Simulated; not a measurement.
# BH₃Cl (doublet): correlated methods under varied settings at distance B1–H4 along a hydrogen transfer = 1.194 Å

Aim: run BH₃Cl (doublet) at one geometry under a spread of methods and options, and see what each costs and gives.

The runs use an electronic-structure code, Gaussian basis; the settings change from run to run.

7 further runs of the same task are left out: 1 for a known fault of the program, 6 that didn't finish.

## 1. What is computed

The geometry derives from fragments relaxed apart (PBE0/def2-TZVP) and kept rigid, so it is no stationary point. A hydrogen atom is moved between rigid fragments.

5 atoms, charge 0, spin multiplicity 2.

Atoms are counted from 1 here; the program's logs count them from 0.

Bond lengths: B1–H2 1.193 Å, B1–H3 1.193 Å, B1–H4 1.193 Å. Angles: H2–B1–H3 120.0°, H2–B1–H4 120.0°, H3–B1–H4 120.0°.

## 2. CCSD/6-31++G**

Contents of in.yaml:

```yaml
crystal:
  periodic: [false, false, false]
  atoms:
    - {symbol: B, position_ang: [-2.360761, 0.000000, 0.000000]}
    - {symbol: H, position_ang: [-2.957494, 1.033571, 0.000000]}
    - {symbol: H, position_ang: [-2.957494, -1.033571, 0.000000]}
    - {symbol: H, position_ang: [-1.167295, 0.000000, 0.000000]}
    - {symbol: Cl, position_ang: [0.921239, 0.000000, 0.000000]}
basis:
  gaussian: {orbitals: "6-31++G**"}
magnetization: {spin_polarized: true, initial_magnetization: 1}
hamiltonian: {xc: {name: B3LYP}}
correlation: {method: ccsd, electrons: valence, diis_vectors: 4}
```

The run is started by

```
$ dft run in.yaml --threads 1 --pin off --events-out ev --progress --plain --max-ram 2393MiB
```

The log of the run (excerpt; [...] marks lines left out):

```text
Functional definition: B3LYP
  name "B3LYP"
  cite "Stephens, Devlin, Chabalowski & Frisch, J. Phys. Chem. 98, 11623 (1994) doi:10.1021/j100096a001"
  cite "Becke, Phys. Rev. A 38, 3098 (1988) doi:10.1103/PhysRevA.38.3098"
  cite "Lee, Yang & Parr, Phys. Rev. B 37, 785 (1988) doi:10.1103/PhysRevB.37.785"
  cite "Vosko, Wilk & Nusair, Can. J. Phys. 58, 1200 (1980) doi:10.1139/p80-159"
[...]
531 factors; integrals over basis functions are off by at most 1.5e-3 eV
[...]
mean field -13245.42415652 eV, -486.7603596812 hartree, gradient 1.6e-6 eV, S^2 0.752855; 4 other end points of the search recorded, 0 dependent functions left out
6 core orbitals not correlated: weight in the atoms' cores, before any rotation towards them, 1.000 or more for the frozen orbitals, at most 0.000 for the correlated occupied ones
reference -13219.77485114 eV, -485.8177650941 hartree; 7, 6 occupied and 47, 48 virtual orbitals, 531 factors
second order -5.81671829 eV of doubles, -0.23158208 eV of singles
cycle   1  -6.69232879 eV  change   -6.5e-1 eV  update   5.2e-2
[...]
cycle  11  -6.93033033 eV  change   -9.8e-6 eV  update   8.5e-6
Total energy: -13226.70518146 eV, -486.0724500360 hartree
```

Wall time 3.3 s (1 thread of Arm Neoverse V2, shared host).

From the report: ⟨S²⟩ of the determinant 0.753 (pure doublet: 0.75); correlation -6.9303 eV; T1 0.026; largest double amplitude 0.04. The orbitals are Kohn-Sham ones, so correlation energy and T1 don't compare with those on Hartree-Fock orbitals.

## 3. CCSDT on ROHF/STO-3G

in.yaml: that of step 2 with these lines changed.

```diff
@@ -9,5 +9,5 @@
 basis:
-  gaussian: {orbitals: "6-31++G**"}
-magnetization: {spin_polarized: true, initial_magnetization: 1}
-hamiltonian: {xc: {name: B3LYP}}
-correlation: {method: ccsd, electrons: valence, diis_vectors: 4}
+  gaussian: {orbitals: STO-3G}
+magnetization: {spin_polarized: false, initial_magnetization: 1}
+correlation: {method: ccsdt, electrons: valence}
+accuracy: high
```

Same command.

The log of the run (excerpt; [...] marks lines left out):

```text
Functional definition: HF
  name "HF"
  cite "Fock, Z. Phys. 61, 126 (1930) doi:10.1007/BF01340294"
  parent pbe
[...]
264 factors; integrals over basis functions are off by at most 2.7e-8 eV
[...]
mean field -13077.89222143 eV, -480.6036746239 hartree, gradient 2.1e-8 eV, S^2 0.750000; 13 other end points of the search recorded, 0 dependent functions left out
[...]
determinant -13077.89222143 eV, -480.6036746239 hartree, with singles and doubles -13079.34945857 eV, -480.6572271010 hartree
determinant -13077.59927595 eV, -480.5929090761 hartree, with singles and doubles -13079.03975967 eV, -480.6458458764 hartree
determinant -13077.59009127 eV, -480.5925715452 hartree, with singles and doubles -13079.03093300 eV, -480.6455215022 hartree
determinant -13077.89222143 eV, -480.6036746239 hartree, with singles and doubles -13079.34950628 eV, -480.6572288541 hartree
determinant -13077.59927595 eV, -480.5929090761 hartree, with singles and doubles -13079.03970989 eV, -480.6458440469 hartree
determinant -13077.59009127 eV, -480.5925715452 hartree, with singles and doubles -13079.03088200 eV, -480.6455196281 hartree
6 core orbitals not correlated: weight in the atoms' cores, before any rotation towards them, 1.000 or more for the frozen orbitals, at most 0.000 for the correlated occupied ones
reference -13077.89222143 eV, -480.6036746239 hartree; 7, 6 occupied and 4, 5 virtual orbitals, 264 factors
second order -1.00267197 eV of doubles, -0.00200497 eV of singles
cycle   1  -1.30639149 eV  change   -3.0e-1 eV  update   4.0e-2
[...]
cycle  28  -1.46752522 eV  change  -1.2e-11 eV  update  3.1e-10
Total energy: -13079.35974665 eV, -480.6576051811 hartree
```

It took 1.1 s on 1 thread of Arm Neoverse V2, shared host.

From the report: correlation -1.4675 eV; T1 0.003; largest double amplitude 0.06.

## 4. CASSCF(7,4)/cc-pVDZ

in.yaml: that of step 3 with these lines changed.

```diff
@@ -9,5 +9,6 @@
 basis:
-  gaussian: {orbitals: STO-3G}
+  gaussian: {orbitals: cc-pVDZ}
 magnetization: {spin_polarized: false, initial_magnetization: 1}
-correlation: {method: ccsdt, electrons: valence}
-accuracy: high
+hamiltonian: {pseudopotentials: {relativity: none}}
+correlation: {active_space: {window: {electrons: 7, orbitals: 4}, states: [{multiplicity: 2, weights: [1, 1, 1]}]}}
+output: {forces: true}
```

Same command.

The log of the run (excerpt; [...] marks lines left out):

```text
Functional definition: HF
  name "HF"
  cite "Fock, Z. Phys. 61, 126 (1930) doi:10.1007/BF01340294"
  parent pbe
[...]
866 factors; integrals over basis functions are off by at most 2.5e-7 eV
[...]
mean field -13220.63579916 eV, -485.8494043503 hartree, gradient 1.9e-6 eV, S^2 0.750000; 13 other end points of the search recorded, 0 dependent functions left out
reference -13220.63579916 eV, -485.8494043503 hartree; 13, 12 occupied and 34, 35 virtual orbitals, 866 factors
state -13220.61655620 eV, -485.8486971847 hartree
state -13220.24526558 eV, -485.8350525058 hartree
state -13220.23288112 eV, -485.8345973856 hartree
[...]
Total energy: -13220.36490097 eV, -485.8394490254 hartree
Atom 0 at    -2.360761     0.000000     0.000000 Å, force    -0.137431     0.000000     0.000000 eV/Å
Atom 1 at    -2.957494     1.033571     0.000000 Å, force    -0.111632     0.124907     0.000000 eV/Å
Atom 2 at    -2.957494    -1.033571     0.000000 Å, force    -0.111632    -0.124907     0.000000 eV/Å
Atom 3 at    -1.167295     0.000000     0.000000 Å, force    -1.112034    -0.000000    -0.000000 eV/Å
Atom 4 at     0.921239     0.000000     0.000000 Å, force     1.472730    -0.000000     0.000000 eV/Å
Dipole moment:     0.002199    -0.000000    -0.000000 e Å
```

Wall time 2.1 s (1 thread of Arm Neoverse V2, shared host).

From the report: 4 determinants; active occupations (of the averaged states) 2.00, 1.67, 1.67, 1.67.

## 5. CCSD on UHF/def2-SVP

Contents of in.yaml:

```yaml
crystal:
  periodic: [false, false, false]
  atoms:
    - {symbol: B, position_ang: [-2.360761, 0.000000, 0.000000]}
    - {symbol: H, position_ang: [-2.957494, 1.033571, 0.000000]}
    - {symbol: H, position_ang: [-2.957494, -1.033571, 0.000000]}
    - {symbol: H, position_ang: [-1.167295, 0.000000, 0.000000]}
    - {symbol: Cl, position_ang: [0.921239, 0.000000, 0.000000]}
basis:
  gaussian: {orbitals: def2-SVP}
magnetization: {spin_polarized: true, initial_magnetization: 1}
hamiltonian: {pseudopotentials: {relativity: scalar}}
correlation: {method: ccsd, electrons: all}
accuracy: high
scf: {lower_state_search: off}
```

Launched as before.

The log of the run (excerpt; [...] marks lines left out):

```text
Functional definition: HF
  name "HF"
  cite "Fock, Z. Phys. 61, 126 (1930) doi:10.1007/BF01340294"
  parent pbe
[...]
926 factors; integrals over basis functions are off by at most 4.1e-9 eV
[...]
mean field -13250.23704609 eV, -486.9372301105 hartree, gradient 2.2e-8 eV, S^2 0.757896; 0 other end points of the search recorded, 0 dependent functions left out
reference -13250.23704609 eV, -486.9372301105 hartree; 13, 12 occupied and 34, 35 virtual orbitals, 926 factors
second order -5.89715588 eV of doubles, -0.00000000 eV of singles
cycle   1  -6.69826241 eV  change   -8.0e-1 eV  update   5.4e-2
[...]
cycle  22  -6.94373932 eV  change  -3.8e-10 eV  update   1.7e-9
Total energy: -13257.18078541 eV, -487.1924078238 hartree
Relativity: scalar
Checks for a lower state left out: stability, starts, cluster_reference, orbital_swaps, neighbouring_geometries, increment
```

It took 3.5 s on 1 thread of Arm Neoverse V2, shared host.

From the report: ⟨S²⟩ of the determinant 0.758 (pure doublet: 0.75); correlation -6.9437 eV; T1 0.006; largest double amplitude 0.04.

## 6. The runs in one table

```
                                       level  correlated  functions  energy (eV)   time
          CCSD/6-31++G** (on B3LYP orbitals)     valence         60  -13226.7052  3.3 s
                        CCSDT on ROHF/STO-3G     valence         17  -13079.3597  1.1 s
CASSCF(7,4)/cc-pVDZ (mean of several states)                     47  -13220.3649  2.1 s
       CCSD on UHF/def2-SVP (relativity set)         all         47  -13257.1808  3.5 s
```

## 7. Results

| quantity | value |
| --- | --- |
| runs | 4 |
| quickest | CCSDT on ROHF/STO-3G, 1.1 s |
| slowest | CCSD on UHF/def2-SVP (relativity set), 3.5 s |

**Reading.** Total energies in different bases, with other cores or another treatment of relativity can't be set against each other. CCSD on UHF/def2-SVP (relativity set) took 3 times as long as CCSDT on ROHF/STO-3G; the jobs differ in more than the method.
